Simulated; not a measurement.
Sb2Pt (Pa-3): measured values beside static-lattice DFT from the program (plane waves, PAW), each functional on its own relaxed cell.

Basis and source of the measured values:
- a, V: temperature not stated; as given in Y. Saeed, N. Singh, D. Parker et al., Journal of Applied Physics (2013), arXiv:1402.4256
- gap: 0 K or low temperature; as given in Y. Saeed, N. Singh, D. Parker et al., Journal of Applied Physics (2013), arXiv:1402.4256

```csv
quantity,measured,PBE
a (Å),6.440,[?]
V (Å³/atom),22.26,[?]
gap (eV),0.11,[?]
```

Q: Complete the blanks.

A: 
- a (Å), PBE: 6.553
- V (Å³/atom), PBE: 23.45
- gap (eV), PBE: 0.00

Where the basis is not the static lattice, differences also hold thermal and zero-point effects, which the calculations leave out.

The cell was relaxed under the symmetry of its start. Rows with no word on spin ran without spin polarisation. Scalar-relativistic: spin–orbit coupling is off unless named, which matters more the heavier the elements.

Potentials: the later of the program's two PAW sets.

The program is a plane-wave DFT code.
